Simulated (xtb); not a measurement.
xtb input (GFN1-xTB):

```bash
xtb mol.xyz --gfn 1 --sp --chrg 1 --uhf 0
```
mol.xyz:
```
4

C      0.00000000    -0.00000000     0.00000000
H     -0.00996657     1.09156801    -0.02069198
H      0.95018374    -0.53760457    -0.01343118
H     -0.94021717    -0.55396344     0.03412316
```

Output:

```
-----------------------------------------------------------
     |                   =====================                   |
     |                           x T B                           |
     |                   =====================                   |
     |                         S. Grimme                         |
     |          Mulliken Center for Theoretical Chemistry        |
     |                    University of Bonn                     |
      -----------------------------------------------------------

   xtb is free software: you can redistribute it and/or modify it under
   the terms of the GNU Lesser General Public License as published by
   the Free Software Foundation, either version 3 of the License, or
   (at your option) any later version.

   xtb is distributed in the hope that it will be useful,
   but WITHOUT ANY WARRANTY; without even the implied warranty of
   MERCHANTABILITY or FITNESS FOR A PARTICULAR PURPOSE.  See the
   GNU Lesser General Public License for more details.

   Cite this work as:
   * C. Bannwarth, E. Caldeweyher, S. Ehlert, A. Hansen, P. Pracht,
     J. Seibert, S. Spicher, S. Grimme, WIREs Comput. Mol. Sci., 2020, 11,
     e01493. DOI: 10.1002/wcms.1493

   for GFN2-xTB:
   * C. Bannwarth, S. Ehlert and S. Grimme., J. Chem. Theory Comput., 2019,
     15, 1652-1671. DOI: 10.1021/acs.jctc.8b01176
   for GFN1-xTB:
   * S. Grimme, C. Bannwarth, P. Shushkov, J. Chem. Theory Comput., 2017,
     13, 1989-2009. DOI: 10.1021/acs.jctc.7b00118
   for GFN0-xTB:
   * P. Pracht, E. Caldeweyher, S. Ehlert, S. Grimme, ChemRxiv, 2019, preprint.
     DOI: 10.26434/chemrxiv.8326202.v1
   for GFN-FF:
   * S. Spicher and S. Grimme, Angew. Chem. Int. Ed., 2020, 59, 15665-15673.
     DOI: 10.1002/anie.202004239

   for ALPB and GBSA implicit solvation:
   * S. Ehlert, M. Stahn, S. Spicher, S. Grimme, J. Chem. Theory Comput.,
     2021, 17, 4250-4261. DOI: 10.1021/acs.jctc.1c00471

   for ddCOSMO and CPCM-X implicit solvation:
   * M. Stahn, S. Ehlert, S. Grimme, J. Phys. Chem. A,
     2023, XX, XXXX-XXXX. DOI: 10.1021/acs.jpca.3c04382

   for DFT-D4:
   * E. Caldeweyher, C. Bannwarth and S. Grimme, J. Chem. Phys., 2017,
     147, 034112. DOI: 10.1063/1.4993215
   * E. Caldeweyher, S. Ehlert, A. Hansen, H. Neugebauer, S. Spicher,
     C. Bannwarth and S. Grimme, J. Chem. Phys., 2019, 150, 154122.
     DOI: 10.1063/1.5090222
   * E. Caldeweyher, J.-M. Mewes, S. Ehlert and S. Grimme, Phys. Chem. Chem. Phys.
     2020, 22, 8499-8512. DOI: 10.1039/D0CP00502A

   for sTDA-xTB:
   * S. Grimme and C. Bannwarth, J. Chem. Phys., 2016, 145, 054103.
     DOI: 10.1063/1.4959605

   in the mass-spec context:
   * V. Asgeirsson, C. Bauer and S. Grimme, Chem. Sci., 2017, 8, 4879.
     DOI: 10.1039/c7sc00601b
   * J. Koopman and S. Grimme, ACS Omega 2019, 4, 12, 15120-15133.
     DOI: 10.1021/acsomega.9b02011

   for metadynamics refer to:
   * S. Grimme, J. Chem. Theory Comput., 2019, 155, 2847-2862
     DOI: 10.1021/acs.jctc.9b00143

   for SPH calculations refer to:
   * S. Spicher and S. Grimme, J. Chem. Theory Comput., 2021, 17, 1701-1714
     DOI: 10.1021/acs.jctc.0c01306

   for ONIOM refer to:
   * C. Plett, A. Katbashev, S. Ehlert, S. Grimme, M. Bursch,
     Phys. Chem. Chem. Phys., 2023, 25, 17860-17868. DOI: 10.1039/D3CP02178E

   for DIPRO refer to:
   * J. Kohn, N. Gildemeister, S. Grimme, D. Fazzi, A. Hansen,
     J. Chem. Phys., 2023, just accepted.

   for PTB refer to:
   * S. Grimme, M. Mueller, A. Hansen, J. Chem. Phys., 2023, 158, 124111.
     DOI: 10.1063/5.0137838

   with help from (in alphabetical order)
   P. Atkinson, C. Bannwarth, F. Bohle, G. Brandenburg, E. Caldeweyher
   M. Checinski, S. Dohm, S. Ehlert, S. Ehrlich, I. Gerasimov, C. Hölzer
   A. Katbashev, J. Kohn, J. Koopman, C. Lavigne, S. Lehtola, F. März, M. Müller,
   F. Musil, H. Neugebauer, J. Pisarek, C. Plett, P. Pracht, F. Pultar,
   J. Seibert, P. Shushkov, S. Spicher, M. Stahn, M. Steiner, T. Strunk,
   J. Stückrath, T. Rose, and J. Unsleber

   ID    Z sym.   atoms
    1    6 C      1
    2    1 H      2-4

           -------------------------------------------------
          |                Calculation Setup                |
           -------------------------------------------------

           -------------------------------------------------
          |                 G F N 1 - x T B                 |
           -------------------------------------------------

        Reference                      10.1021/acs.jctc.7b00118
      * Hamiltonian:
        H0-scaling (s, p, d)           1.850000    2.250000    2.000000
        zeta-weighting                 0.000000
      * Dispersion:
        s8                             2.400000
        a1                             0.630000
        a2                             5.000000
        s9                             0.000000
      * Repulsion:
        kExp                           1.500000
        rExp                           1.000000
      * Coulomb:
        alpha                          2.000000
        third order                    atomic
        anisotropic                    false
      * Halogen bond correction:
        rad-scale                      1.300000
        damping                        0.440000

          ...................................................
          :                      SETUP                      :
          :.................................................:
          :  # basis functions                  10          :
          :  # atomic orbitals                  10          :
          :  # shells                            8          :
          :  # electrons                         6          :
          :  # halogen bonds                     0          :
          :  max. iterations                   250          :
          :  Hamiltonian                  GFN1-xTB          :
          :  restarted?                      false          :
          :  GBSA solvation                  false          :
          :  PC potential                    false          :
          :  electronic temp.          300.0000000     K    :
          :  accuracy                    1.0000000          :
          :  -> integral cutoff          0.2500000E+02      :
          :  -> integral neglect         0.1000000E-07      :
          :  -> SCF convergence          0.1000000E-05 Eh   :
          :  -> wf. convergence          0.2000000E-04 e    :
          :  Broyden damping             0.4000000          :
          :  net charge                          1          :
          :  unpaired electrons                  0          :
          ...................................................

 iter      E             dE          RMSdq      gap      omega  full diag
   1     -3.0981698 -0.309817E+01  0.447E+00    3.92       0.0  T
   2     -3.1147395 -0.165697E-01  0.237E+00    3.47       1.0  T
   3     -3.1155077 -0.768223E-03  0.891E-01    3.28       1.0  T
   4     -3.1156404 -0.132658E-03  0.117E-01    3.36       1.0  T
   5     -3.1156719 -0.315912E-04  0.645E-03    3.34       7.7  T
   6     -3.1156720 -0.966022E-07  0.245E-05    3.34    2041.5  T
   7     -3.1156720 -0.150946E-11  0.106E-05    3.34    4729.5  T

   *** convergence criteria satisfied after 7 iterations ***

         #    Occupation            Energy/Eh            Energy/eV
      -------------------------------------------------------------
         1        2.0000           -0.9869302             -26.8557
         2        2.0000           -0.8911255             -24.2488
         3        2.0000           -0.8911255             -24.2488 (HOMO)
         4                         -0.7684215             -20.9098 (LUMO)
         5                         -0.4606111             -12.5339
         6                         -0.3906410             -10.6299
         7                         -0.3906410             -10.6299
         8                         -0.0816959              -2.2231
       ...                                ...                  ...
        10                         -0.0349557              -0.9512
      -------------------------------------------------------------
                  HL-Gap            0.1227040 Eh            3.3389 eV
             Fermi-level           -0.8297735 Eh          -22.5793 eV

 SCC (total)                   0 d,  0 h,  0 min,  0.003 sec
 SCC setup                      ...        0 min,  0.000 sec (  4.075%)
 Dispersion                     ...        0 min,  0.000 sec (  1.396%)
 classical contributions        ...        0 min,  0.000 sec (  0.558%)
 integral evaluation            ...        0 min,  0.001 sec ( 21.971%)
 iterations                     ...        0 min,  0.001 sec ( 34.104%)
 molecular gradient             ...        0 min,  0.001 sec ( 29.654%)
 printout                       ...        0 min,  0.000 sec (  7.747%)

         :::::::::::::::::::::::::::::::::::::::::::::::::::::
         ::                     SUMMARY                     ::
         :::::::::::::::::::::::::::::::::::::::::::::::::::::
         :: total energy              -3.066974955501 Eh    ::
         :: gradient norm              0.000572660485 Eh/a0 ::
         :: HOMO-LUMO gap              3.338944946932 eV    ::
         ::.................................................::
         :: SCC energy                -3.115672045512 Eh    ::
         :: -> electrostatic           0.178932529897 Eh    ::
         :: repulsion energy           0.049021169775 Eh    ::
         :: dispersion energy         -0.000324079763 Eh    ::
         :: halogen bond corr.         0.000000000000 Eh    ::
         :: add. restraining           0.000000000000 Eh    ::
         :: total charge               1.000000000000 e     ::
         :::::::::::::::::::::::::::::::::::::::::::::::::::::

           -------------------------------------------------
          |                Property Printout                |
           -------------------------------------------------

    * Orbital Energies and Occupations

         #    Occupation            Energy/Eh            Energy/eV
      -------------------------------------------------------------
         1        2.0000           -0.9869302             -26.8557
         2        2.0000           -0.8911255             -24.2488
         3        2.0000           -0.8911255             -24.2488 (HOMO)
         4                         -0.7684215             -20.9098 (LUMO)
         5                         -0.4606111             -12.5339
         6                         -0.3906410             -10.6299
         7                         -0.3906410             -10.6299
         8                         -0.0816959              -2.2231
         9                         -0.0349557              -0.9512
        10                         -0.0349557              -0.9512
      -------------------------------------------------------------
                  HL-Gap            0.1227040 Eh            3.3389 eV
             Fermi-level           -0.8297735 Eh          -22.5793 eV

  Mulliken/CM5 charges         n(s)   n(p)   n(d)
     1C     0.36814  0.22545   1.281  2.351  0.000
     2H     0.21062  0.25818   0.789  0.000  0.000
     3H     0.21062  0.25818   0.789  0.000  0.000
     4H     0.21062  0.25818   0.789  0.000  0.000

Wiberg/Mayer (AO) data.
largest (>0.10) Wiberg bond orders for each atom

 ---------------------------------------------------------------------------
     #   Z sym  total        # sym  WBO       # sym  WBO       # sym  WBO
 ---------------------------------------------------------------------------
     1   6 C    2.859 --     4 H    0.953     3 H    0.953     2 H    0.953
     2   1 H    0.955 --     1 C    0.953
     3   1 H    0.955 --     1 C    0.953
     4   1 H    0.955 --     1 C    0.953
 ---------------------------------------------------------------------------
Note: The following floating-point exceptions are signalling: IEEE_DENORMAL
normal termination of xtb

Topologies differ in total number of bonds
Writing topology from bond orders to xtbtopo.mol

 dipole moment from electron density (au)
     X       Y       Z
   0.0000   0.0000  -0.0000  total (Debye):    0.000

           -------------------------------------------------
          | TOTAL ENERGY               -3.066974955501 Eh   |
          | GRADIENT NORM               0.000572660485 Eh/α |
          | HOMO-LUMO GAP               3.338944946932 eV   |
           -------------------------------------------------

------------------------------------------------------------------------
------------------------------------------------------------------------
 total:
 SCF:
```
